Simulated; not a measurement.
**BH₄ (doublet): correlated methods under varied settings at distance B1–H5 = 1.081 Å**

Aim: run BH₄ (doublet) at one geometry under a spread of methods and options, and see what each costs and gives.

The runs use an electronic-structure code, Gaussian basis; the settings change from run to run.

21 further runs of the same task are left out: 13 that didn't finish, 8 set aside as unsound or not needed.

### 1 What is computed

The geometry derives from a PBE0/def2-TZVP stationary point (not a proven minimum). One bond is set to the value named and the two fragments are kept rigid.

5 atoms, charge 0, spin multiplicity 2.

Atoms are counted from 1 here; the program's logs count them from 0.

Bond lengths: B1–H2 1.220 Å, B1–H3 1.220 Å, B1–H4 1.220 Å, B1–H5 1.081 Å. Angles: H2–B1–H3 96.8°, H2–B1–H4 96.8°, H2–B1–H5 139.9°, H3–B1–H4 139.9°, H3–B1–H5 96.8°, H4–B1–H5 96.8°.

As a file:

```xyz
5
BH4
B     0.0033   -0.0063   -0.0062
H     0.4180    0.8062    0.8044
H    -0.4211   -0.8140    0.8042
H    -0.4095    0.8023   -0.8217
H     0.3775   -0.7269   -0.7199
```

### 2 HF/6-31++G**

in.yaml

```yaml
crystal:
  periodic: [false, false, false]
  atoms:
    - {symbol: B, position_ang: [0.003276, -0.006308, -0.006248]}
    - {symbol: H, position_ang: [0.417961, 0.806187, 0.804405]}
    - {symbol: H, position_ang: [-0.421051, -0.814002, 0.804213]}
    - {symbol: H, position_ang: [-0.409536, 0.802338, -0.821691]}
    - {symbol: H, position_ang: [0.377488, -0.726865, -0.719916]}
basis:
  gaussian: {orbitals: "6-31++G**", point_charges: [{charge: -0.50, position_ang: [4.832, -0.299, -0.727]}]}
magnetization: {spin_polarized: true, initial_magnetization: 1}
hamiltonian: {xc: hf}
output: {forces: true, orbitals: {seedname: orbitals}}
```

The run is started by

```sh
$ dft run in.yaml --threads 1 --pin off --events-out ev --progress --plain --max-ram 2393MiB
```

Standard output:

```text
Functional definition: HF
  name "HF"
  cite "Fock, Z. Phys. 61, 126 (1930) doi:10.1007/BF01340294"
  parent pbe
  exchange = exact_x
  correlation = 0
391 factors; integrals over basis functions are off by at most 8.4e-4 eV
mean field evaluation 1: about -730.3015 eV, gradient 9.8e0 eV
mean field evaluation 2: about -730.3036 eV, gradient 9.8e0 eV
mean field evaluation 4: about -730.9628 eV, gradient 8.9e-1 eV
mean field evaluation 8: about -730.9774 eV, gradient 3.8e-2 eV
mean field -730.97744452 eV, -26.8629256116 hartree, gradient 2.4e-5 eV, S^2 0.765446; 0 other end points of the search recorded, 0 dependent functions left out
the calculation of the forces begins
reference -730.97744452 eV, -26.8629256116 hartree; 5, 4 occupied and 38, 39 virtual orbitals, 391 factors
Total energy: -730.97744452 eV, -26.8629256116 hartree
Atom 0 at     0.003276    -0.006308    -0.006248 Å, force    -1.185016     2.384532     2.373147 eV/Å
Atom 1 at     0.417961     0.806187     0.804405 Å, force    -0.065431     0.041506     0.033354 eV/Å
Atom 2 at    -0.421051    -0.814002     0.804213 Å, force    -0.114525     0.133305     0.157616 eV/Å
Atom 3 at    -0.409536     0.802338    -0.821691 Å, force    -0.109854     0.156196     0.133447 eV/Å
Atom 4 at     0.377488    -0.726865    -0.719916 Å, force     1.481894    -2.716617    -2.699547 eV/Å
Dipole moment:     0.045576    -0.000592    -0.005726 e Å
```

Run time: 0.18 s. Hardware: 1 thread of Arm Neoverse V2, shared host.

From the report: ⟨S²⟩ of the determinant 0.765 (pure doublet: 0.75).

### 3 NEVPT2(3,4)/6-31G

in.yaml

```yaml
crystal:
  periodic: [false, false, false]
  atoms:
    - {symbol: B, position_ang: [0.003276, -0.006308, -0.006248]}
    - {symbol: H, position_ang: [0.417961, 0.806187, 0.804405]}
    - {symbol: H, position_ang: [-0.421051, -0.814002, 0.804213]}
    - {symbol: H, position_ang: [-0.409536, 0.802338, -0.821691]}
    - {symbol: H, position_ang: [0.377488, -0.726865, -0.719916]}
basis:
  gaussian: {orbitals: 6-31G}
magnetization: {spin_polarized: false, initial_magnetization: 1}
correlation: {method: sc_nevpt2, electrons: valence, active_space: {window: {electrons: 3, orbitals: 4}}}
```

Same command.

Standard output:

```text
Functional definition: HF
  name "HF"
  cite "Fock, Z. Phys. 61, 126 (1930) doi:10.1007/BF01340294"
  parent pbe
  exchange = exact_x
  correlation = 0
254 factors; integrals over basis functions are off by at most 2.4e-4 eV
mean field evaluation 1: about -730.0154 eV, gradient 9.5e0 eV
mean field evaluation 2: about -730.0162 eV, gradient 9.5e0 eV
mean field evaluation 4: about -730.3517 eV, gradient 2.3e-1 eV
mean field evaluation 8: about -730.3520 eV, gradient 1.9e-6 eV
mean field -730.35200543 eV, -26.8399411491 hartree, gradient 3.6e-6 eV, S^2 0.750000; 0 other end points of the search recorded, 0 dependent functions left out
reference -730.35200543 eV, -26.8399411491 hartree; 5, 4 occupied and 12, 13 virtual orbitals, 254 factors
state -730.94933252 eV, -26.8618925150 hartree
state -730.94933252 eV, -26.8618925150 hartree; corrected -732.52427070 eV, -26.9197704254 hartree
Total energy: -732.52427070 eV, -26.9197704254 hartree
```

It took 0.15 s on 1 thread of Arm Neoverse V2, shared host.

From the report: 12 determinants; active occupations 1.97, 1.00, 0.02, 0.01.

### 4 MRCISD+Q(1,7)/6-31G

in.yaml, as its differences from that of step 3:

```diff
@@ -9,4 +9,5 @@
 basis:
-  gaussian: {orbitals: 6-31G}
+  gaussian: {orbitals: 6-31G, point_charges: [{charge: 1.00, position_ang: [4.888, 0.070, 0.523]}]}
 magnetization: {spin_polarized: false, initial_magnetization: 1}
-correlation: {method: sc_nevpt2, electrons: valence, active_space: {window: {electrons: 3, orbitals: 4}}}
+hamiltonian: {pseudopotentials: {relativity: none}}
+correlation: {method: fic_mrcisd_q, electrons: outside_noble_gas, active_space: {window: {electrons: 1, orbitals: 7}}}
```

Launched as before.

Standard output, cut to the lines that bear on the results:

```text
Functional definition: HF
  name "HF"
  cite "Fock, Z. Phys. 61, 126 (1930) doi:10.1007/BF01340294"
  parent pbe
[...]
254 factors; integrals over basis functions are off by at most 2.4e-4 eV
[...]
mean field -730.37176446 eV, -26.8406672800 hartree, gradient 3.3e-6 eV, S^2 0.750000; 0 other end points of the search recorded, 0 dependent functions left out
reference -730.37176446 eV, -26.8406672800 hartree; 5, 4 occupied and 12, 13 virtual orbitals, 254 factors
state -730.37176446 eV, -26.8406672800 hartree
contracted CI cycle   1: correlation 0.00000000 eV, 0.0000000000 hartree, residual 1.14e1 eV
contracted CI cycle   2: correlation -2.39186906 eV, -0.0878995665 hartree, residual 1.84e0 eV
contracted CI cycle   3: correlation -2.48107197 eV, -0.0911777133 hartree, residual 5.08e-1 eV
contracted CI cycle   4: correlation -2.48821180 eV, -0.0914400971 hartree, residual 1.56e-1 eV
contracted CI cycle   5: correlation -2.48884687 eV, -0.0914634354 hartree, residual 4.45e-2 eV
contracted CI cycle   6: correlation -2.48889093 eV, -0.0914650548 hartree, residual 1.16e-2 eV
contracted CI cycle   7: correlation -2.48889369 eV, -0.0914651560 hartree, residual 2.45e-3 eV
contracted CI cycle   8: correlation -2.48889387 eV, -0.0914651625 hartree, residual 8.89e-4 eV
state -730.37176446 eV, -26.8406672800 hartree; corrected -733.00253385 eV, -26.9373462720 hartree
WARN: 6 active orbitals are nearly empty or full. The corrections depend on them more than the energy does, and are more stable in an active space without them
Total energy: -733.00253385 eV, -26.9373462720 hartree
```

It took 0.51 s on 1 thread of Arm Neoverse V2, shared host.

From the report: 7 determinants; active occupations 1.00, 0.00, 0.00, 0.00, 0.00, 0.00, 0.00. The report marks this result as in doubt.

### 5 MP2 on UHF/def2-mTZVP

in.yaml

```yaml
crystal:
  periodic: [false, false, false]
  atoms:
    - {symbol: B, position_ang: [0.003276, -0.006308, -0.006248]}
    - {symbol: H, position_ang: [0.417961, 0.806187, 0.804405]}
    - {symbol: H, position_ang: [-0.421051, -0.814002, 0.804213]}
    - {symbol: H, position_ang: [-0.409536, 0.802338, -0.821691]}
    - {symbol: H, position_ang: [0.377488, -0.726865, -0.719916]}
basis:
  gaussian: {orbitals: def2-mTZVP}
magnetization: {spin_polarized: true, initial_magnetization: 1}
correlation: {method: mp2, electrons: outside_noble_gas}
```

Launched as before.

Standard output:

```text
Functional definition: HF
  name "HF"
  cite "Fock, Z. Phys. 61, 126 (1930) doi:10.1007/BF01340294"
  parent pbe
  exchange = exact_x
  correlation = 0
321 factors; integrals over basis functions are off by at most 9.7e-4 eV
mean field evaluation 1: about -730.3926 eV, gradient 8.8e0 eV
mean field evaluation 2: about -730.3947 eV, gradient 8.8e0 eV
mean field evaluation 4: about -730.9664 eV, gradient 8.3e-1 eV
mean field evaluation 8: about -730.9804 eV, gradient 4.0e-3 eV
mean field -730.98037186 eV, -26.8630331897 hartree, gradient 7.1e-6 eV, S^2 0.764791; 0 other end points of the search recorded, 0 dependent functions left out
1 core orbitals not correlated: weight in the atoms' cores, before any rotation towards them, 1.000 or more for the frozen orbitals, at most 0.000 for the correlated occupied ones
reference -730.98037186 eV, -26.8630331897 hartree; 4, 3 occupied and 26, 27 virtual orbitals, 321 factors
second order -2.59021217 eV of doubles, -0.00000000 eV of singles
Total energy: -733.57058403 eV, -26.9582217312 hartree
```

Wall time 0.12 s (1 thread of Arm Neoverse V2, shared host).

From the report: ⟨S²⟩ of the determinant 0.765 (pure doublet: 0.75).

### 6 CCSD on ROHF/6-31++G**

in.yaml, as its differences from that of step 5:

```diff
@@ -9,4 +9,6 @@
 basis:
-  gaussian: {orbitals: def2-mTZVP}
-magnetization: {spin_polarized: true, initial_magnetization: 1}
-correlation: {method: mp2, electrons: outside_noble_gas}
+  gaussian: {orbitals: "6-31++G**"}
+magnetization: {spin_polarized: false, initial_magnetization: 1}
+hamiltonian: {pseudopotentials: {relativity: none}}
+correlation: {method: ccsd, electrons: outside_noble_gas, diis_vectors: 12}
+scf: {lower_state_search: off}
```

The command is unchanged.

Standard output, cut to the lines that bear on the results:

```text
Functional definition: HF
  name "HF"
  cite "Fock, Z. Phys. 61, 126 (1930) doi:10.1007/BF01340294"
  parent pbe
[...]
391 factors; integrals over basis functions are off by at most 1.1e-3 eV
[...]
mean field -730.83894676 eV, -26.8578359130 hartree, gradient 2.1e-6 eV, S^2 0.750000; 0 other end points of the search recorded, 0 dependent functions left out
1 core orbitals not correlated: weight in the atoms' cores, before any rotation towards them, 1.000 or more for the frozen orbitals, at most 0.000 for the correlated occupied ones
reference -730.83894676 eV, -26.8578359130 hartree; 4, 3 occupied and 38, 39 virtual orbitals, 391 factors
second order -3.26030069 eV of doubles, -0.06949017 eV of singles
cycle   1  -3.81139248 eV  change   -4.8e-1 eV  update   4.7e-2
[...]
cycle  10  -3.97812082 eV  change   -4.9e-6 eV  update   6.1e-6
Total energy: -734.81706758 eV, -27.0040291567 hartree
Checks for a lower state left out: stability, starts, cluster_reference, orbital_swaps, neighbouring_geometries, increment
```

Run time: 0.45 s. Hardware: 1 thread of Arm Neoverse V2, shared host.

From the report: correlation -3.9781 eV; T1 0.016; largest double amplitude 0.05.

### 7 CCSDTQ on UHF/STO-3G

in.yaml

```yaml
crystal:
  periodic: [false, false, false]
  atoms:
    - {symbol: B, position_ang: [0.003276, -0.006308, -0.006248]}
    - {symbol: H, position_ang: [0.417961, 0.806187, 0.804405]}
    - {symbol: H, position_ang: [-0.421051, -0.814002, 0.804213]}
    - {symbol: H, position_ang: [-0.409536, 0.802338, -0.821691]}
    - {symbol: H, position_ang: [0.377488, -0.726865, -0.719916]}
basis:
  gaussian: {orbitals: STO-3G}
magnetization: {spin_polarized: true, initial_magnetization: 1}
correlation: {method: ccsdtq, electrons: all, diis_vectors: 12}
output: {forces: true}
```

The command is unchanged.

Standard output, cut to the lines that bear on the results:

```text
Functional definition: HF
  name "HF"
  cite "Fock, Z. Phys. 61, 126 (1930) doi:10.1007/BF01340294"
  parent pbe
[...]
125 factors; integrals over basis functions are off by at most 1.6e-8 eV
[...]
mean field -721.55093989 eV, -26.5165079563 hartree, gradient 2.8e-6 eV, S^2 0.760086; 0 other end points of the search recorded, 0 dependent functions left out
reference -721.55093989 eV, -26.5165079563 hartree; 5, 4 occupied and 4, 5 virtual orbitals, 125 factors
second order -1.19010917 eV of doubles, -0.00000000 eV of singles
cycle   1  -1.57339286 eV  change   -3.8e-1 eV  update   5.1e-2
[...]
cycle  12  -1.83976892 eV  change    2.9e-8 eV  update   2.0e-7
[...]
Total energy: -723.39070882 eV, -26.5841182172 hartree
Atom 0 at     0.003276    -0.006308    -0.006248 Å, force    -1.485573     2.748153     2.721466 eV/Å
Atom 1 at     0.417961     0.806187     0.804405 Å, force     0.090690    -0.198752    -0.196941 eV/Å
Atom 2 at    -0.421051    -0.814002     0.804213 Å, force    -0.257731     0.344495    -0.009759 eV/Å
Atom 3 at    -0.409536     0.802338    -0.821691 Å, force    -0.260227    -0.005892     0.342701 eV/Å
Atom 4 at     0.377488    -0.726865    -0.719916 Å, force     1.912841    -2.888003    -2.857468 eV/Å
Dipole moment:    -0.014391     0.018000     0.017793 e Å
```

It took 41 s on 1 thread of Arm Neoverse V2, shared host; peak memory 0.31 GiB.

From the report: ⟨S²⟩ of the determinant 0.760 (pure doublet: 0.75); correlation -1.8398 eV; T1 0.009; largest double amplitude 0.07.

### 8 The runs in one table

 † marks a result that the program doubts.

```
                                        level         correlated  functions  energy (eV)    time
         HF/6-31++G** (beside a point charge)                            43    -730.9774  0.18 s
                            NEVPT2(3,4)/6-31G            valence         17    -732.5243  0.15 s
MRCISD+Q(1,7)/6-31G (beside a point charge) †  outside noble gas         17    -733.0025  0.51 s
                        MP2 on UHF/def2-mTZVP  outside noble gas         31    -733.5706  0.12 s
                       CCSD on ROHF/6-31++G**  outside noble gas         43    -734.8171  0.45 s
                         CCSDTQ on UHF/STO-3G                all          9    -723.3907    41 s
```

### 9 Outcome

| quantity | value |
| --- | --- |
| runs | 6 |
| quickest | MP2 on UHF/def2-mTZVP, 0.12 s |
| slowest | CCSDTQ on UHF/STO-3G, 41 s |

In words: Total energies in different bases, with other cores or another treatment of relativity can't be set against each other. CCSDTQ on UHF/STO-3G took 338 times as long as MP2 on UHF/def2-mTZVP; the jobs differ in more than the method.
